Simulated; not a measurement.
**OCS (carbonyl sulfide): levels of theory compared**

Aim: a comparison of 6 runs (UHF/STO-3G, BLYP/STO-3G, SVWN5/STO-3G, MP2/STO-3G, UMP2/STO-3G, CCSD/STO-3G) of OCS (carbonyl sulfide). 

The calculation is run with an electronic-structure code.

50 further runs of the same task are left out: 2 that didn't finish, 48 set aside as unsound or not needed.

**What is known from experiment.**

Microwave absorption spectroscopy gives ground-state bond lengths of $116 \pm 2$ pm for O–C and $156 \pm 3$ pm for C–S, quoted from earlier work [4]. These margins are unusually wide for microwave work on so small a molecule.

Laser-induced electron diffraction images the molecule within femtoseconds of ionization. For a cold beam of nearly pure ground-state OCS, a fit of scattering theory to the data gives $115 \pm 3$ pm for O–C and $155 \pm 4$ pm for C–S [4]. Both agree with the microwave values within the uncertainties. Freeing the O–S distance in the fit gives 270 pm, which the source takes as a linear molecule without sign of stretching [4].

Infrared spectroscopy of ices gives band positions for OCS in condensed surroundings. The C–O stretch lies at $2049\ \mathrm{cm^{-1}}$ in solid OCS on compact amorphous solid water at 10 K [2], and near $2040\ \mathrm{cm^{-1}}$ for OCS formed in irradiated CO:H$_2$S ice at 6 and 25 K [3]. In irradiated $^{13}$C$^{18}$O:CS$_2$ ice at 7 K, $^{18}$O$^{13}$CS is clearly identified at $1955\ \mathrm{cm^{-1}}$, whereas the $^{18}$OCS feature at $2009\ \mathrm{cm^{-1}}$ overlaps with C$_3$S$_2$ bands [3]. A band at $860\ \mathrm{cm^{-1}}$, seen when OCS and H atoms are codeposited on the water ice at 10 K, is assigned to the C–S stretch [2]. A harmonic calculation on the free molecule should place the C–O stretch higher, because anharmonicity lowers the fundamental by roughly $30\ \mathrm{cm^{-1}}$ and the ice lowers it further.

Infrared measurements in liquid argon give complexation enthalpies, from which energies for the isolated tetrel-bonded complexes are derived with large computed solvation, thermal and zero-point corrections: $-14.1 \pm 0.9$ kJ/mol with trimethylamine and $-13.6 \pm 1.2$ kJ/mol with dimethyl ether [1]. The difference lies within the uncertainties.

The experimental dipole moment, quoted from earlier work, is 0.715 D, described as pointing from O to S [1].

Sources

[1] "A Combined Experimental/Quantum-Chemical Study of Tetrel, Pnictogen, and Chalcogen Bonds of Linear Triatomic Molecules" (2021, doi:10.3390/molecules26226767)
[2] "Successive H-atom addition to solid OCS on compact amorphous solid water" (2021, arXiv:2109.02296)
[3] "Ice origins of OCS and chemistry of CS2-bearing ice mantles" (2024, arXiv:2410.07736)
[4] "Atomic-resolution imaging of carbonyl sulfide by laser-induced electron diffraction" (2019, arXiv:1905.03541)

The runs below aren't set against these values.

## (1) The molecule

The species is OCS (3 atoms), meant as a singlet with charge 0. SMILES: `O=C=S`. The C2–O1 distance was set to 1.440 Å, away from the relaxed value.

Bond lengths: O1–C2 1.440 Å, C2–S3 1.558 Å. Angles: O1–C2–S3 180.0°.

## (2) A single-point energy at UHF/STO-3G (run 1)

molecule.yaml reads:

```yaml
crystal:
  periodic: [false, false, false]
  atoms:
    - {symbol: O, position_ang: [1.128302, 0.837562, 0.712417]}
    - {symbol: C, position_ang: [0.096740, 0.071800, 0.061080]}
    - {symbol: S, position_ang: [-1.018720, -0.756210, -0.643230]}
basis:
  gaussian:
    orbitals: STO-3G
total_charge: 0
magnetization:
  spin_polarized: true
hamiltonian:
  xc: hf
accuracy: high
```

Run with:

```bash
dft run molecule.yaml --threads 1 --pin off --max-ram 3480MiB --events-out events.jsonl --progress --plain --runs-dir runs
```

The log of the run:

```text
Warning: RAYON_NUM_THREADS=1 ignored (pool sized by the plan → 1); use --threads N
Functional definition: HF
  name "HF"
  exchange = exact_x
  correlation = 0
322 factors; integrals over basis functions are off by at most 2.5e-8 eV
mean field evaluation 1: about -13717.3507 eV, gradient 3.0e1 eV
mean field evaluation 2: about -13717.3800 eV, gradient 3.0e1 eV
mean field evaluation 4: about -13722.8071 eV, gradient 5.6e0 eV
mean field evaluation 8: about -13723.0532 eV, gradient 2.4e-2 eV
mean field evaluation 16: about -13721.6691 eV, gradient 1.0e1 eV
mean field evaluation 32: about -13722.9282 eV, gradient 1.3e0 eV
mean field evaluation 64: about -13720.7422 eV, gradient 6.0e0 eV
mean field evaluation 96: about -13723.3231 eV, gradient 1.7e-1 eV
mean field evaluation 128: about -13723.3247 eV, gradient 1.7e-8 eV
mean field evaluation 160: about -13723.2556 eV, gradient 1.7e0 eV
mean field evaluation 192: about -13723.0602 eV, gradient 2.3e0 eV
mean field evaluation 224: about -13720.5710 eV, gradient 1.2e1 eV
mean field evaluation 256: about -13723.2022 eV, gradient 4.9e-1 eV
mean field evaluation 288: about -13710.4032 eV, gradient 1.1e1 eV
mean field -13723.32470380 eV, -504.3228808610 hartree, gradient 3.0e-8 eV, S^2 0.988412; 8 other end points of the search recorded, 0 dependent functions left out
reference -13723.32470380 eV, -504.3228808610 hartree; 15, 15 occupied and 4, 4 virtual orbitals, 322 factors
Total energy: -13723.32470380 eV, -504.3228808610 hartree
```

Wall time 0.48 s (1 thread of Intel Xeon 6975P-C (Granite Rapids), shared host).

## (3) A single-point energy at BLYP/STO-3G (run 2)

input.yaml reads:

```yaml
crystal:
  periodic: [false, false, false]
  atoms:
    - symbol: O
      position_ang: [1.128302, 0.837562, 0.712417]
    - symbol: C
      position_ang: [0.096740, 0.071800, 0.061080]
    - symbol: S
      position_ang: [-1.018720, -0.756210, -0.643230]
basis:
  gaussian: {orbitals: STO-3G}
hamiltonian: {xc: {name: BLYP}}
accuracy: high
```

Run with:

```bash
dft run input.yaml --threads 1 --pin off --max-ram 3480MiB --events-out events.jsonl --progress --plain --runs-dir runs
```

The log of the run:

```text
Warning: RAYON_NUM_THREADS=1 ignored (pool sized by the plan → 1); use --threads N
Functional definition: BLYP
  name "BLYP"
  parameter beta = 0.0042
  parameter a = 0.04918
  parameter b = 0.132
  parameter c = 0.2533
  parameter d = 0.349
  exchange = b88_x(beta = beta)
  correlation = lyp_c(a = a, b = b, c = c, d = d)
322 factors; integrals over basis functions are off by at most 2.5e-8 eV
mean field evaluation 1: about -13752.8510 eV, gradient 2.7e1 eV
mean field evaluation 2: about -13654.6606 eV, gradient 1.6e2 eV
mean field evaluation 4: about -13754.0920 eV, gradient 2.0e1 eV
mean field evaluation 8: about -13755.3890 eV, gradient 4.0e-2 eV
mean field evaluation 16: about -13755.3113 eV, gradient 8.8e-6 eV
mean field -13755.31133508 eV, -505.4983678795 hartree, gradient 3.1e-8 eV, S^2 0.000000; 0 other end points of the search recorded, 0 dependent functions left out
reference -13755.31136212 eV, -505.4983688730 hartree; 15, 15 occupied and 4, 4 virtual orbitals, 322 factors
Total energy: -13755.31136212 eV, -505.4983688730 hartree
```

Wall time 0.4 s (1 thread of Intel Xeon 6975P-C (Granite Rapids), shared host).

Runs 3 to 5 aren't shown in full; the table further down has their settings and results.

## (4) The energy at CCSD/STO-3G (run 6)

job.yaml reads:

```yaml
crystal:
  periodic: [false, false, false]
  atoms:
    - symbol: O
      position_ang: [1.128302, 0.837562, 0.712417]
    - symbol: C
      position_ang: [0.096740, 0.071800, 0.061080]
    - symbol: S
      position_ang: [-1.018720, -0.756210, -0.643230]
basis:
  gaussian:
    orbitals: STO-3G
correlation:
  method: ccsd
  frozen_orbitals: {C: 1, O: 1, S: 5}
accuracy: high
scf:
  omitted_lower_state_checks: [cluster_reference, increment]
```

Run with:

```bash
dft run job.yaml --threads 1 --pin off --max-ram 3480MiB --events-out events.jsonl --progress --plain --runs-dir runs
```

The log of the run:

```text
Warning: RAYON_NUM_THREADS=1 ignored (pool sized by the plan → 1); use --threads N
[... 12 lines left out ...]
7 core orbitals not correlated: weight in the atoms' cores, before any rotation towards them, 1.000 or more for the frozen orbitals, at most 0.000 for the correlated occupied ones
[... 25 lines left out ...]
Total energy: -13728.79571779 eV, -504.5239369169 hartree
Checks for a lower state left out: cluster_reference, increment
```

Run time: 0.14 s. Hardware: 1 thread of Intel Xeon 6975P-C (Granite Rapids), shared host.

## (5) The series

| run | level | frozen core orbitals | energy (Eh) | wall time |
| --- | --- | --- | --- | --- |
| 1 | UHF/STO-3G | – | -504.322881 | 0.48 s |
| 2 | BLYP/STO-3G | – | -505.498369 | 0.4 s |
| 3 | SVWN5/STO-3G | – | -503.277192 | 0.26 s |
| 4 | MP2/STO-3G | 7 | -504.534683 | 0.08 s |
| 5 | UMP2/STO-3G | 7 | -504.434837 | 0.46 s |
| 6 | CCSD/STO-3G | 7 | -504.523937 | 0.14 s |

## (6) Summary of results

```
                                          quantity          value
                               run 6: total energy  -504.52394 Eh
run 6: correlation energy (7 core orbitals frozen)     -211.2 mEh
                              run 6: T1 diagnostic          0.040
```

In words: Below the UHF energy at the same shape and in the same basis (STO-3G): MP2 -211.8 mEh; UMP2 -112.0 mEh; CCSD -201.1 mEh. Some of these start from another determinant than that one, so these aren't their correlation energies. Totals of different functionals can't be ranked against each other. In run 6 the T1 diagnostic is large, so a single reference may not serve. In runs 1, 2, 3, 4, 5, 6 the basis is minimal, so the values are rough. Spin contamination of the reference: run 5 ⟨S²⟩ = 0.99, run 1 ⟨S²⟩ = 0.99. Where it is this large, the reference is a mixture of spin states, and values that rest on it are in doubt. All runs together took 1.8 s, the longest 0.48 s.
